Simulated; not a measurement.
# SiHO+ (triplet): correlated methods under varied settings, part 2 of 2

Gaussian basis; the settings change from run to run. Earlier steps stand in the parts before.

**6. CCSDT on UHF/def2-SVP**

in.yaml reads:

```yaml
crystal:
  periodic: [false, false, false]
  atoms:
    - {symbol: Si, position_ang: [0.000000, -0.101589, 0.514766]}
    - {symbol: O, position_ang: [0.000000, 0.107669, -0.993765]}
    - {symbol: H, position_ang: [0.000000, 1.121646, 1.430812]}
basis:
  gaussian: {orbitals: def2-SVP, fitting: {mean_field: def2-universal-jkfit}}
total_charge: 1
magnetization: {spin_polarized: true, initial_magnetization: 2}
correlation: {method: ccsdt, electrons: valence}
output: {forces: true}
```

On the command line:

```sh
$ dft run in.yaml --threads 1 --pin off --events-out ev --progress --plain --max-ram 2393MiB
```

The log of the run:

```text
Functional definition: HF
  name "HF"
  cite "Fock, Z. Phys. 61, 126 (1930) doi:10.1007/BF01340294"
  parent pbe
  exchange = exact_x
  correlation = 0
223 factors; integrals over basis functions are off by at most 3.8e-1 eV
mean field evaluation 1: about -9883.7704 eV, gradient 5.3e1 eV
mean field evaluation 2: about -9866.4942 eV, gradient 8.2e1 eV
mean field evaluation 4: about -9898.5941 eV, gradient 5.0e0 eV
mean field evaluation 8: about -9899.7557 eV, gradient 1.3e0 eV
mean field evaluation 16: about -9900.0451 eV, gradient 2.9e-6 eV
mean field evaluation 32: about -9899.2762 eV, gradient 3.6e0 eV
mean field evaluation 64: about -9899.2762 eV, gradient 3.6e0 eV
mean field evaluation 96: about -9891.9718 eV, gradient 8.5e0 eV
mean field evaluation 128: about -9896.1307 eV, gradient 3.8e0 eV
mean field evaluation 160: about -9898.6677 eV, gradient 1.7e1 eV
mean field evaluation 192: about -9896.2504 eV, gradient 2.4e0 eV
mean field evaluation 224: about -9892.0532 eV, gradient 5.6e-1 eV
mean field evaluation 256: about -9898.4302 eV, gradient 6.2e-3 eV
mean field evaluation 288: about -9889.9367 eV, gradient 2.7e0 eV
mean field evaluation 320: about -9892.8196 eV, gradient 6.2e0 eV
mean field evaluation 352: about -9889.5416 eV, gradient 6.6e-1 eV
mean field evaluation 384: about -9891.6588 eV, gradient 2.3e0 eV
mean field evaluation 416: about -9900.0451 eV, gradient 2.0e-2 eV
mean field evaluation 448: about -9896.9300 eV, gradient 5.8e-4 eV
mean field -9900.04514905 eV, -363.8199487360 hartree, gradient 2.9e-6 eV, S^2 2.016469; 13 other end points of the search recorded, 0 dependent functions left out
determinant -9900.04514905 eV, -363.8199487360 hartree, with singles and doubles -9905.97375727 eV, -364.0378210695 hartree
determinant -9899.69144405 eV, -363.8069503170 hartree, with singles and doubles -9905.59499974 eV, -364.0239019869 hartree
determinant -9898.43015731 eV, -363.7605988840 hartree, with singles and doubles -9904.64550018 eV, -363.9890085218 hartree
determinant -9896.93004428 eV, -363.7054707471 hartree, with singles and doubles -9903.02122456 eV, -363.9293174936 hartree
determinant -9896.63952782 eV, -363.6947944643 hartree, with singles and doubles -9902.67295230 eV, -363.9165187242 hartree
determinant -9900.04514905 eV, -363.8199487360 hartree, with singles and doubles -9905.98117217 eV, -364.0380935621 hartree
determinant -9899.69144405 eV, -363.8069503170 hartree, with singles and doubles -9905.59644906 eV, -364.0239552486 hartree
6 core orbitals not correlated: weight in the atoms' cores, before any rotation towards them, 1.000 or more for the frozen orbitals, at most 0.000 for the correlated occupied ones
reference -9900.04514905 eV, -363.8199487360 hartree; 6, 4 occupied and 25, 27 virtual orbitals, 223 factors
second order -5.23990909 eV of doubles, -0.00000000 eV of singles
cycle   1  -5.64571713 eV  change   -4.1e-1 eV  update   7.7e-2
cycle   2  -5.89381743 eV  change   -2.5e-1 eV  update   3.7e-2
cycle   3  -6.07874932 eV  change   -1.8e-1 eV  update   2.5e-2
cycle   4  -6.08362387 eV  change   -4.9e-3 eV  update   1.1e-2
cycle   5  -6.08244380 eV  change    1.2e-3 eV  update   8.3e-3
cycle   6  -6.09490840 eV  change   -1.2e-2 eV  update   6.0e-3
cycle   7  -6.10220942 eV  change   -7.3e-3 eV  update   4.6e-3
cycle   8  -6.10225542 eV  change   -4.6e-5 eV  update   3.2e-3
cycle   9  -6.10576898 eV  change   -3.5e-3 eV  update   2.2e-3
cycle  10  -6.10633494 eV  change   -5.7e-4 eV  update   1.4e-3
cycle  11  -6.10739760 eV  change   -1.1e-3 eV  update   1.1e-3
cycle  12  -6.10728365 eV  change    1.1e-4 eV  update   7.7e-4
cycle  13  -6.10676891 eV  change    5.1e-4 eV  update   5.2e-4
cycle  14  -6.10670596 eV  change    6.3e-5 eV  update   4.0e-4
cycle  15  -6.10693178 eV  change   -2.3e-4 eV  update   3.0e-4
cycle  16  -6.10712694 eV  change   -2.0e-4 eV  update   2.3e-4
cycle  17  -6.10718936 eV  change   -6.2e-5 eV  update   1.6e-4
cycle  18  -6.10717483 eV  change    1.5e-5 eV  update   1.1e-4
cycle  19  -6.10709169 eV  change    8.3e-5 eV  update   6.6e-5
cycle  20  -6.10707176 eV  change    2.0e-5 eV  update   4.5e-5
cycle  21  -6.10710198 eV  change   -3.0e-5 eV  update   2.9e-5
cycle  22  -6.10712007 eV  change   -1.8e-5 eV  update   2.1e-5
cycle  23  -6.10713746 eV  change   -1.7e-5 eV  update   1.5e-5
cycle  24  -6.10714348 eV  change   -6.0e-6 eV  update   1.1e-5
cycle  25  -6.10714392 eV  change   -4.4e-7 eV  update   7.8e-6
cycle  26  -6.10714917 eV  change   -5.3e-6 eV  update   5.2e-6
cycle  27  -6.10715165 eV  change   -2.5e-6 eV  update   3.6e-6
cycle  28  -6.10715183 eV  change   -1.8e-7 eV  update   2.4e-6
cycle  29  -6.10715245 eV  change   -6.3e-7 eV  update   1.7e-6
cycle  30  -6.10715230 eV  change    1.6e-7 eV  update   1.1e-6
cycle  31  -6.10715210 eV  change    1.9e-7 eV  update   7.2e-7
cycle  32  -6.10715220 eV  change   -9.9e-8 eV  update   3.8e-7
cycle  33  -6.10715227 eV  change   -6.4e-8 eV  update   2.4e-7
cycle  34  -6.10715230 eV  change   -3.2e-8 eV  update   1.6e-7
the calculation of the forces begins
Total energy: -9906.15230135 eV, -364.0443824434 hartree
Atom 0 at     0.000000    -0.101589     0.514766 Å, force    -0.000000    -1.179785     7.090627 eV/Å
Atom 1 at     0.000000     0.107669    -0.993765 Å, force     0.000000     1.268869    -6.585720 eV/Å
Atom 2 at     0.000000     1.121646     1.430812 Å, force     0.000000    -0.089084    -0.504907 eV/Å
Dipole moment:    -0.000000    -0.081548     0.600153 e Å
```

It took 53 s on 1 thread of Intel Xeon 6975P-C, shared host; peak memory 0.53 GiB.

From the report: ⟨S²⟩ of the determinant 2.016 (pure triplet: 2.00); correlation -6.1072 eV; T1 0.030; largest double amplitude 0.06.

**7. The runs in one table**

Where basis and cores are those of an earlier UCCSDT(Q)/cc-pVDZ run (-9910.4174 eV), and the state is the same kind, the miss against it is given.

| level | correlated | functions | energy (eV) | from UCCSDT(Q) (meV) | time |
| --- | --- | --- | --- | --- | --- |
| CCSD on ROHF/6-31G* | outside noble gas | 36 | -9909.5228 |  | 1.9 s |
| CCSDT/cc-pVDZ (on r2SCAN orbitals) | valence | 37 | -9910.3553 | 62.2 | 9 s |
| CCSD on UHF/cc-pVDZ | all | 37 | -9910.4501 |  | 5.5 s |
| CCSD(T) on ROHF/cc-pVDZ | all | 37 | -9910.5986 |  | 8 s |
| CCSDT on UHF/def2-SVP | valence | 37 | -9906.1523 |  | 53 s |

**8. Summary of results**

What follows sums up all 2 parts.

```
quantity                        value
    runs                            5
quickest   CCSD on ROHF/6-31G*, 1.9 s
 slowest  CCSDT on UHF/def2-SVP, 53 s
```

In words: Total energies in different bases, with other cores or another treatment of relativity can't be set against each other. CCSDT on UHF/def2-SVP took 27 times as long as CCSD on ROHF/6-31G*; the jobs differ in more than the method. Cores frozen from Kohn-Sham orbitals shift the total energy.
